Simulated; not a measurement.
**AlP+ (quartet): PBE, BLYP, r2SCAN, B97M-V, PBE0, B3LYP, wB97M-V, B2PLYP over vertical gaps between states, def2-QZVPP**

How well do these functionals follow the top wave-function level for AlP+ (quartet) over vertical gaps between states?

Computed with an electronic-structure code, Gaussian basis. Level: def2-QZVPP, all electrons in the functionals, frozen cores in the correlation of double hybrids and RPA.

Plan: PBE, BLYP, r2SCAN, B97M-V, PBE0, B3LYP, wB97M-V, B2PLYP, at charge 1, quartet; charge 1, doublet; charge 1, sextet.

## Step 1: The geometry

The geometry is a PBE0/def2-TZVP stationary point (not a proven minimum).

2 atoms, charge 1, spin multiplicity 4.

Atoms are counted from 1 here; the program's logs count them from 0.

Bond lengths: Al1–P2 2.460 Å.

No dispersion term is added; B97M-V, wB97M-V hold VV10 nonlocal correlation. B3LYP takes the VWN-RPA correlation.

The geometry shown and the zero of energy belong to the point charge 1, quartet. The yardstick, UCCSD(T), and other wave-function levels (R restricted, U unrestricted, valence and pair active spaces) come from earlier runs.

## Step 2: PBE, charge 1, quartet

Input file in.yaml:

```yaml
crystal:
  periodic: [false, false, false]
  atoms:
    - {symbol: Al, position_ang: [0.000000, 0.000000, 0.000000]}
    - {symbol: P, position_ang: [0.000000, 0.000000, 2.459800]}
basis:
  gaussian: {orbitals: "def2-QZVPP.json"}
total_charge: 1
magnetization: {spin_polarized: true, initial_magnetization: 3}
hamiltonian: {xc: {name: PBE}}
output: {orbitals: {seedname: orbitals}}
```

The run is started by

```sh
dft run in.yaml --threads 1 --pin off --events-out ev --progress --plain --max-ram 2393MiB
```

What it wrote:

```text
Functional definition: PBE
  name "PBE"
  cite "Perdew, Burke & Ernzerhof, Phys. Rev. Lett. 77, 3865 (1996) doi:10.1103/PhysRevLett.77.3865"
  parent pbe
  parameter kappa = 0.804
  parameter beta = 0.06672455060314922
  exchange = pbe_x(kappa = kappa, mu = beta*pi^2/3)
  correlation = pbe_c(beta = beta)
688 factors; their error is unknown
mean field evaluation 1: about -15864.0700 eV, gradient 2.3e1 eV
mean field evaluation 2: about -15828.0931 eV, gradient 5.7e1 eV
mean field evaluation 4: about -15868.2600 eV, gradient 6.9e0 eV
mean field evaluation 8: about -15868.6452 eV, gradient 9.9e-2 eV
mean field evaluation 16: about -15868.6453 eV, gradient 7.0e-5 eV
mean field -15868.64526323 eV, -583.1619572695 hartree, gradient 7.0e-5 eV, S^2 3.755537; 0 other end points of the search recorded, 0 dependent functions left out
reference -15868.64530273 eV, -583.1619587211 hartree; 15, 12 occupied and 125, 128 virtual orbitals, 688 factors
Total energy: -15868.64530273 eV, -583.1619587211 hartree
```

Run time: 3 s. Hardware: 1 thread of Arm Neoverse V2, shared host.

From the report: ⟨S²⟩ of the determinant 3.756 (pure quartet: 3.75).

## Step 3: PBE, charge 1, doublet

in.yaml, as its differences from that of step 2:

```diff
@@ -8,3 +8,3 @@
 total_charge: 1
-magnetization: {spin_polarized: true, initial_magnetization: 3}
+magnetization: {spin_polarized: true, initial_magnetization: 1}
 hamiltonian: {xc: {name: PBE}}
```

The command is unchanged.

What it wrote, shortened:

```text
Functional definition: PBE
  name "PBE"
  cite "Perdew, Burke & Ernzerhof, Phys. Rev. Lett. 77, 3865 (1996) doi:10.1103/PhysRevLett.77.3865"
  parent pbe
[...]
688 factors; their error is unknown
[...]
mean field -15868.31896324 eV, -583.1499659661 hartree, gradient 8.8e-6 eV, S^2 1.766181; 11 other end points of the search recorded, 0 dependent functions left out
reference -15868.31900091 eV, -583.1499673506 hartree; 14, 13 occupied and 126, 127 virtual orbitals, 688 factors
Total energy: -15868.31900091 eV, -583.1499673506 hartree
```

Run time: 22 s. Hardware: 1 thread of Arm Neoverse V2, shared host; peak memory 0.26 GiB.

From the report: ⟨S²⟩ of the determinant 1.766 (pure doublet: 0.75). The determinant is far from a pure spin state, so its energy mixes those of several spin states (harmless only where they are near-degenerate, as at dissociation).

From charge 1, quartet: +7.5 kcal/mol.

## Step 4: PBE, charge 1, sextet

in.yaml, as its differences from that of step 3:

```diff
@@ -8,3 +8,3 @@
 total_charge: 1
-magnetization: {spin_polarized: true, initial_magnetization: 1}
+magnetization: {spin_polarized: true, initial_magnetization: 5}
 hamiltonian: {xc: {name: PBE}}
```

Same command.

What it wrote:

```text
Functional definition: PBE
  name "PBE"
  cite "Perdew, Burke & Ernzerhof, Phys. Rev. Lett. 77, 3865 (1996) doi:10.1103/PhysRevLett.77.3865"
  parent pbe
  parameter kappa = 0.804
  parameter beta = 0.06672455060314922
  exchange = pbe_x(kappa = kappa, mu = beta*pi^2/3)
  correlation = pbe_c(beta = beta)
688 factors; their error is unknown
mean field evaluation 1: about -15862.1737 eV, gradient 1.6e1 eV
mean field evaluation 2: about -15861.3920 eV, gradient 1.9e1 eV
mean field evaluation 4: about -15863.9200 eV, gradient 1.6e0 eV
mean field evaluation 8: about -15863.9301 eV, gradient 9.5e-3 eV
mean field evaluation 16: about -15863.9064 eV, gradient 2.0e0 eV
mean field -15863.93013464 eV, -582.9886794900 hartree, gradient 1.4e-5 eV, S^2 8.750485; 1 other end points of the search recorded, 0 dependent functions left out
reference -15863.93018307 eV, -582.9886812699 hartree; 16, 11 occupied and 124, 129 virtual orbitals, 688 factors
Total energy: -15863.93018307 eV, -582.9886812699 hartree
```

Run time: 3.8 s. Hardware: 1 thread of Arm Neoverse V2, shared host.

From the report: ⟨S²⟩ of the determinant 8.750 (pure sextet: 8.75).

From charge 1, quartet: +108.7 kcal/mol.

## Step 5: BLYP, charge 1, quartet

in.yaml, as its differences from that of step 4:

```diff
@@ -8,4 +8,3 @@
 total_charge: 1
-magnetization: {spin_polarized: true, initial_magnetization: 5}
-hamiltonian: {xc: {name: PBE}}
-output: {orbitals: {seedname: orbitals}}
+magnetization: {spin_polarized: true, initial_magnetization: 3}
+hamiltonian: {xc: {name: BLYP}}
```

The command is unchanged.

What it wrote:

```text
Functional definition: BLYP
  name "BLYP"
  cite "Becke, Phys. Rev. A 38, 3098 (1988) doi:10.1103/PhysRevA.38.3098"
  cite "Lee, Yang & Parr, Phys. Rev. B 37, 785 (1988) doi:10.1103/PhysRevB.37.785"
  parameter beta = 0.0042
  parameter a = 0.04918
  parameter b = 0.132
  parameter c = 0.2533
  parameter d = 0.349
  exchange = b88_x(beta = beta)
  correlation = lyp_c(a = a, b = b, c = c, d = d)
688 factors; their error is unknown
mean field evaluation 1: about -15872.1787 eV, gradient 2.5e1 eV
mean field evaluation 2: about -15834.0208 eV, gradient 5.9e1 eV
mean field evaluation 4: about -15876.6207 eV, gradient 7.6e0 eV
mean field evaluation 8: about -15877.0870 eV, gradient 9.9e-2 eV
mean field evaluation 16: about -15877.0871 eV, gradient 3.8e-5 eV
mean field -15877.08708068 eV, -583.4721883390 hartree, gradient 3.8e-5 eV, S^2 3.754271; 0 other end points of the search recorded, 0 dependent functions left out
reference -15877.08734003 eV, -583.4721978696 hartree; 15, 12 occupied and 125, 128 virtual orbitals, 688 factors
Total energy: -15877.08734003 eV, -583.4721978696 hartree
```

It took 3.3 s on 1 thread of Arm Neoverse V2, shared host.

From the report: ⟨S²⟩ of the determinant 3.754 (pure quartet: 3.75).

## Step 6: BLYP, charge 1, doublet

in.yaml, as its differences from that of step 5:

```diff
@@ -8,3 +8,3 @@
 total_charge: 1
-magnetization: {spin_polarized: true, initial_magnetization: 3}
+magnetization: {spin_polarized: true, initial_magnetization: 1}
 hamiltonian: {xc: {name: BLYP}}
```

The command is unchanged.

What it wrote, shortened:

```text
Functional definition: BLYP
  name "BLYP"
  cite "Becke, Phys. Rev. A 38, 3098 (1988) doi:10.1103/PhysRevA.38.3098"
  cite "Lee, Yang & Parr, Phys. Rev. B 37, 785 (1988) doi:10.1103/PhysRevB.37.785"
[...]
688 factors; their error is unknown
[...]
mean field -15876.79937120 eV, -583.4616152104 hartree, gradient 9.2e-6 eV, S^2 1.762135; 12 other end points of the search recorded, 0 dependent functions left out
reference -15876.79962879 eV, -583.4616246768 hartree; 14, 13 occupied and 126, 127 virtual orbitals, 688 factors
Total energy: -15876.79962879 eV, -583.4616246768 hartree
```

It took 32 s on 1 thread of Arm Neoverse V2, shared host; peak memory 0.28 GiB.

From the report: ⟨S²⟩ of the determinant 1.762 (pure doublet: 0.75). The determinant is far from a pure spin state, so its energy mixes those of several spin states (harmless only where they are near-degenerate, as at dissociation).

From charge 1, quartet: +6.6 kcal/mol.

## Step 7: BLYP, charge 1, sextet

in.yaml, as its differences from that of step 6:

```diff
@@ -8,3 +8,3 @@
 total_charge: 1
-magnetization: {spin_polarized: true, initial_magnetization: 1}
+magnetization: {spin_polarized: true, initial_magnetization: 5}
 hamiltonian: {xc: {name: BLYP}}
```

Launched as before.

What it wrote:

```text
Functional definition: BLYP
  name "BLYP"
  cite "Becke, Phys. Rev. A 38, 3098 (1988) doi:10.1103/PhysRevA.38.3098"
  cite "Lee, Yang & Parr, Phys. Rev. B 37, 785 (1988) doi:10.1103/PhysRevB.37.785"
  parameter beta = 0.0042
  parameter a = 0.04918
  parameter b = 0.132
  parameter c = 0.2533
  parameter d = 0.349
  exchange = b88_x(beta = beta)
  correlation = lyp_c(a = a, b = b, c = c, d = d)
688 factors; their error is unknown
mean field evaluation 1: about -15870.2123 eV, gradient 1.7e1 eV
mean field evaluation 2: about -15869.1675 eV, gradient 2.1e1 eV
mean field evaluation 4: about -15872.0402 eV, gradient 1.7e0 eV
mean field evaluation 8: about -15872.0518 eV, gradient 1.1e-2 eV
mean field evaluation 16: about -15872.0522 eV, gradient 2.8e-2 eV
mean field -15872.05184094 eV, -583.2871466915 hartree, gradient 4.1e-5 eV, S^2 8.750602; 1 other end points of the search recorded, 0 dependent functions left out
reference -15872.05212078 eV, -583.2871569755 hartree; 16, 11 occupied and 124, 129 virtual orbitals, 688 factors
Total energy: -15872.05212078 eV, -583.2871569755 hartree
```

Run time: 4.2 s. Hardware: 1 thread of Arm Neoverse V2, shared host.

From the report: ⟨S²⟩ of the determinant 8.751 (pure sextet: 8.75).

From charge 1, quartet: +116.1 kcal/mol.

## Step 8: r2SCAN, charge 1, quartet

in.yaml, as its differences from that of step 7:

```diff
@@ -8,3 +8,3 @@
 total_charge: 1
-magnetization: {spin_polarized: true, initial_magnetization: 5}
-hamiltonian: {xc: {name: BLYP}}
+magnetization: {spin_polarized: true, initial_magnetization: 3}
+hamiltonian: {xc: {name: r2SCAN}}
```

Launched as before.

What it wrote:

```text
Functional definition: r2SCAN
  name "r2SCAN"
  cite "Furness, Kaplan, Ning, Perdew & Sun, J. Phys. Chem. Lett. 11, 8208 (2020) doi:10.1021/acs.jpclett.0c02405"
  cite "Furness, Kaplan, Ning, Perdew & Sun, J. Phys. Chem. Lett. 11, 9248 (2020) doi:10.1021/acs.jpclett.0c03077"
  parent r2scan
  parameter k0 = 0.174
  parameter k1 = 0.065
  parameter a1 = 4.9479
  exchange = r2scan_x(k0 = k0, k1 = k1, a1 = a1)
  correlation = r2scan_c
688 factors; their error is unknown
mean field evaluation 1: about -15871.0878 eV, gradient 2.1e1 eV
mean field evaluation 2: about -15842.6189 eV, gradient 5.2e1 eV
mean field evaluation 4: about -15874.8077 eV, gradient 4.8e0 eV
mean field evaluation 8: about -15874.9853 eV, gradient 1.5e-1 eV
mean field evaluation 16: about -15874.9854 eV, gradient 5.6e-5 eV
mean field -15874.98539856 eV, -583.3949529456 hartree, gradient 5.6e-5 eV, S^2 3.764563; 0 other end points of the search recorded, 0 dependent functions left out
reference -15874.98541356 eV, -583.3949534968 hartree; 15, 12 occupied and 125, 128 virtual orbitals, 688 factors
Total energy: -15874.98541356 eV, -583.3949534968 hartree
```

Run time: 7 s. Hardware: 1 thread of Arm Neoverse V2, shared host.

From the report: ⟨S²⟩ of the determinant 3.765 (pure quartet: 3.75).

## Step 9: r2SCAN, charge 1, doublet

in.yaml, as its differences from that of step 8:

```diff
@@ -8,3 +8,3 @@
 total_charge: 1
-magnetization: {spin_polarized: true, initial_magnetization: 3}
+magnetization: {spin_polarized: true, initial_magnetization: 1}
 hamiltonian: {xc: {name: r2SCAN}}
```

The command is unchanged.

What it wrote, shortened:

```text
Functional definition: r2SCAN
  name "r2SCAN"
  cite "Furness, Kaplan, Ning, Perdew & Sun, J. Phys. Chem. Lett. 11, 8208 (2020) doi:10.1021/acs.jpclett.0c02405"
  cite "Furness, Kaplan, Ning, Perdew & Sun, J. Phys. Chem. Lett. 11, 9248 (2020) doi:10.1021/acs.jpclett.0c03077"
  parent r2scan
[...]
688 factors; their error is unknown
[...]
mean field -15874.69155369 eV, -583.3841543458 hartree, gradient 1.0e-5 eV, S^2 1.788286; 7 other end points of the search recorded, 0 dependent functions left out
reference -15874.69156849 eV, -583.3841548897 hartree; 14, 13 occupied and 126, 127 virtual orbitals, 688 factors
Total energy: -15874.69156849 eV, -583.3841548897 hartree
```

Wall time 40 s (1 thread of Arm Neoverse V2, shared host); peak memory 0.3 GiB.

From the report: ⟨S²⟩ of the determinant 1.788 (pure doublet: 0.75). The determinant is far from a pure spin state, so its energy mixes those of several spin states (harmless only where they are near-degenerate, as at dissociation).

From charge 1, quartet: +6.8 kcal/mol.

## Step 10: r2SCAN, charge 1, sextet

in.yaml, as its differences from that of step 9:

```diff
@@ -8,3 +8,3 @@
 total_charge: 1
-magnetization: {spin_polarized: true, initial_magnetization: 1}
+magnetization: {spin_polarized: true, initial_magnetization: 5}
 hamiltonian: {xc: {name: r2SCAN}}
```

Launched as before.

What it wrote:

```text
Functional definition: r2SCAN
  name "r2SCAN"
  cite "Furness, Kaplan, Ning, Perdew & Sun, J. Phys. Chem. Lett. 11, 8208 (2020) doi:10.1021/acs.jpclett.0c02405"
  cite "Furness, Kaplan, Ning, Perdew & Sun, J. Phys. Chem. Lett. 11, 9248 (2020) doi:10.1021/acs.jpclett.0c03077"
  parent r2scan
  parameter k0 = 0.174
  parameter k1 = 0.065
  parameter a1 = 4.9479
  exchange = r2scan_x(k0 = k0, k1 = k1, a1 = a1)
  correlation = r2scan_c
688 factors; their error is unknown
mean field evaluation 1: about -15869.2844 eV, gradient 1.5e1 eV
mean field evaluation 2: about -15869.5584 eV, gradient 1.4e1 eV
mean field evaluation 4: about -15870.6893 eV, gradient 1.2e0 eV
mean field evaluation 8: about -15870.6919 eV, gradient 6.5e-2 eV
mean field evaluation 16: about -15870.6919 eV, gradient 7.7e-6 eV
mean field -15870.69192502 eV, -583.2371707033 hartree, gradient 8.6e-6 eV, S^2 8.750883; 1 other end points of the search recorded, 0 dependent functions left out
reference -15870.69194376 eV, -583.2371713920 hartree; 16, 11 occupied and 124, 129 virtual orbitals, 688 factors
Total energy: -15870.69194376 eV, -583.2371713920 hartree
```

Run time: 10 s. Hardware: 1 thread of Arm Neoverse V2, shared host.

From the report: ⟨S²⟩ of the determinant 8.751 (pure sextet: 8.75).

From charge 1, quartet: +99.0 kcal/mol.

## Step 11: B97M-V, charge 1, quartet

in.yaml, as its differences from that of step 10:

```diff
@@ -8,3 +8,3 @@
 total_charge: 1
-magnetization: {spin_polarized: true, initial_magnetization: 5}
-hamiltonian: {xc: {name: r2SCAN}}
+magnetization: {spin_polarized: true, initial_magnetization: 3}
+hamiltonian: {xc: {name: B97M-V}}
```

Launched as before.

What it wrote, shortened:

```text
Functional definition: B97M-V
  name "B97M-V"
  cite "Mardirossian & Head-Gordon, J. Chem. Phys. 142, 074111 (2015) doi:10.1063/1.4907719"
  cite "Becke, J. Chem. Phys. 107, 8554 (1997) doi:10.1063/1.475007"
  cite "Vydrov & Van Voorhis, J. Chem. Phys. 133, 244103 (2010) doi:10.1063/1.3521275"
  # Of w^i u^j: cxij and so on, Table III.
[...]
  gx(w, u) = cx00 + cx01*u + cx02*u^2 + (cx10 + cx11*u)*w
  gss(w, u) = css00 + css02*u^2 + css10*w + (css32*w^3 + css42*w^4)*u^2
  gos(w, u) = cos00 + cos01*u + cos03*u^3 + cos10*w + cos32*w^3*u^2
[...]
      + integral(e_c_pw_mod_opposite_spin*gos(b97_w_opposite, b97_u_opposite)) + vv10(b, c)
688 factors; their error is unknown
[...]
mean field -15872.38005884 eV, -583.2992084768 hartree, gradient 4.9e-5 eV, S^2 3.757830; 0 other end points of the search recorded, 0 dependent functions left out
reference -15872.38011497 eV, -583.2992105395 hartree; 15, 12 occupied and 125, 128 virtual orbitals, 688 factors
Total energy: -15872.38011497 eV, -583.2992105395 hartree
```

Run time: 9.5 s. Hardware: 1 thread of Arm Neoverse V2, shared host.

From the report: ⟨S²⟩ of the determinant 3.758 (pure quartet: 3.75).

## Step 12: B97M-V, charge 1, doublet

in.yaml, as its differences from that of step 11:

```diff
@@ -8,3 +8,3 @@
 total_charge: 1
-magnetization: {spin_polarized: true, initial_magnetization: 3}
+magnetization: {spin_polarized: true, initial_magnetization: 1}
 hamiltonian: {xc: {name: B97M-V}}
```

Same command.

What it wrote, shortened:

```text
Functional definition: B97M-V
  name "B97M-V"
  cite "Mardirossian & Head-Gordon, J. Chem. Phys. 142, 074111 (2015) doi:10.1063/1.4907719"
  cite "Becke, J. Chem. Phys. 107, 8554 (1997) doi:10.1063/1.475007"
  cite "Vydrov & Van Voorhis, J. Chem. Phys. 133, 244103 (2010) doi:10.1063/1.3521275"
  # Of w^i u^j: cxij and so on, Table III.
[...]
  gx(w, u) = cx00 + cx01*u + cx02*u^2 + (cx10 + cx11*u)*w
  gss(w, u) = css00 + css02*u^2 + css10*w + (css32*w^3 + css42*w^4)*u^2
  gos(w, u) = cos00 + cos01*u + cos03*u^3 + cos10*w + cos32*w^3*u^2
[...]
      + integral(e_c_pw_mod_opposite_spin*gos(b97_w_opposite, b97_u_opposite)) + vv10(b, c)
688 factors; their error is unknown
[...]
mean field -15871.97844806 eV, -583.2844495530 hartree, gradient 2.7e-5 eV, S^2 1.765161; 12 other end points of the search recorded, 0 dependent functions left out
reference -15871.97850333 eV, -583.2844515838 hartree; 14, 13 occupied and 126, 127 virtual orbitals, 688 factors
Total energy: -15871.97850333 eV, -583.2844515838 hartree
```

Wall time 81 s (1 thread of Arm Neoverse V2, shared host); peak memory 0.35 GiB.

From the report: ⟨S²⟩ of the determinant 1.765 (pure doublet: 0.75). The determinant is far from a pure spin state, so its energy mixes those of several spin states (harmless only where they are near-degenerate, as at dissociation).

From charge 1, quartet: +9.3 kcal/mol.

## Step 13: B97M-V, charge 1, sextet

in.yaml, as its differences from that of step 12:

```diff
@@ -8,3 +8,3 @@
 total_charge: 1
-magnetization: {spin_polarized: true, initial_magnetization: 1}
+magnetization: {spin_polarized: true, initial_magnetization: 5}
 hamiltonian: {xc: {name: B97M-V}}
```

Same command.

What it wrote, shortened:

```text
Functional definition: B97M-V
  name "B97M-V"
  cite "Mardirossian & Head-Gordon, J. Chem. Phys. 142, 074111 (2015) doi:10.1063/1.4907719"
  cite "Becke, J. Chem. Phys. 107, 8554 (1997) doi:10.1063/1.475007"
  cite "Vydrov & Van Voorhis, J. Chem. Phys. 133, 244103 (2010) doi:10.1063/1.3521275"
  # Of w^i u^j: cxij and so on, Table III.
[...]
  gx(w, u) = cx00 + cx01*u + cx02*u^2 + (cx10 + cx11*u)*w
  gss(w, u) = css00 + css02*u^2 + css10*w + (css32*w^3 + css42*w^4)*u^2
  gos(w, u) = cos00 + cos01*u + cos03*u^3 + cos10*w + cos32*w^3*u^2
[...]
      + integral(e_c_pw_mod_opposite_spin*gos(b97_w_opposite, b97_u_opposite)) + vv10(b, c)
688 factors; their error is unknown
[...]
mean field -15867.59777281 eV, -583.1234627067 hartree, gradient 5.8e-5 eV, S^2 8.752056; 1 other end points of the search recorded, 0 dependent functions left out
reference -15867.59784019 eV, -583.1234651829 hartree; 16, 11 occupied and 124, 129 virtual orbitals, 688 factors
Total energy: -15867.59784019 eV, -583.1234651829 hartree
```

It took 14 s on 1 thread of Arm Neoverse V2, shared host; peak memory 0.29 GiB.

From the report: ⟨S²⟩ of the determinant 8.752 (pure sextet: 8.75).

From charge 1, quartet: +110.3 kcal/mol.

## Step 14: PBE0, charge 1, quartet

in.yaml, as its differences from that of step 13:

```diff
@@ -8,3 +8,4 @@
 total_charge: 1
-magnetization: {spin_polarized: true, initial_magnetization: 5}
-hamiltonian: {xc: {name: B97M-V}}
+magnetization: {spin_polarized: true, initial_magnetization: 3}
+hamiltonian: {xc: {name: PBE0}}
+output: {orbitals: {seedname: orbitals}}
```

The command is unchanged.

What it wrote:

```text
Functional definition: PBE0
  name "PBE0"
  cite "Adamo & Barone, J. Chem. Phys. 110, 6158 (1999) doi:10.1063/1.478522"
  cite "Perdew, Burke & Ernzerhof, Phys. Rev. Lett. 77, 3865 (1996) doi:10.1103/PhysRevLett.77.3865"
  parent pbe
  parameter a = 0.25
  parameter kappa = 0.804
  parameter beta = 0.06672455060314922
  exchange = (1 - a)*pbe_x(kappa = kappa, mu = beta*pi^2/3) + a*exact_x
  correlation = pbe_c(beta = beta)
775 factors; their error is unknown
mean field evaluation 1: about -15866.7606 eV, gradient 1.9e1 eV
mean field evaluation 2: about -15859.0339 eV, gradient 3.5e1 eV
mean field evaluation 4: about -15869.8462 eV, gradient 2.2e0 eV
mean field evaluation 8: about -15869.9089 eV, gradient 1.4e-1 eV
mean field evaluation 16: about -15869.9090 eV, gradient 6.1e-5 eV
mean field -15869.90899057 eV, -583.2083983928 hartree, gradient 6.1e-5 eV, S^2 3.761731; 0 other end points of the search recorded, 0 dependent functions left out
reference -15869.90902007 eV, -583.2083994768 hartree; 15, 12 occupied and 125, 128 virtual orbitals, 775 factors
Total energy: -15869.90902007 eV, -583.2083994768 hartree
```

Wall time 4 s (1 thread of Arm Neoverse V2, shared host).

From the report: ⟨S²⟩ of the determinant 3.762 (pure quartet: 3.75).

## Step 15: PBE0, charge 1, doublet

in.yaml, as its differences from that of step 14:

```diff
@@ -8,3 +8,3 @@
 total_charge: 1
-magnetization: {spin_polarized: true, initial_magnetization: 3}
+magnetization: {spin_polarized: true, initial_magnetization: 1}
 hamiltonian: {xc: {name: PBE0}}
```

The command is unchanged.

What it wrote, shortened:

```text
Functional definition: PBE0
  name "PBE0"
  cite "Adamo & Barone, J. Chem. Phys. 110, 6158 (1999) doi:10.1063/1.478522"
  cite "Perdew, Burke & Ernzerhof, Phys. Rev. Lett. 77, 3865 (1996) doi:10.1103/PhysRevLett.77.3865"
  parent pbe
[...]
775 factors; their error is unknown
[...]
mean field -15869.59371705 eV, -583.1968123047 hartree, gradient 4.9e-6 eV, S^2 1.778312; 6 other end points of the search recorded, 0 dependent functions left out
reference -15869.59374530 eV, -583.1968133427 hartree; 14, 13 occupied and 126, 127 virtual orbitals, 775 factors
Total energy: -15869.59374530 eV, -583.1968133427 hartree
```

Wall time 24 s (1 thread of Arm Neoverse V2, shared host); peak memory 0.34 GiB.

From the report: ⟨S²⟩ of the determinant 1.778 (pure doublet: 0.75). The determinant is far from a pure spin state, so its energy mixes those of several spin states (harmless only where they are near-degenerate, as at dissociation).

From charge 1, quartet: +7.3 kcal/mol.

(Part 1 of 2 ends here.)
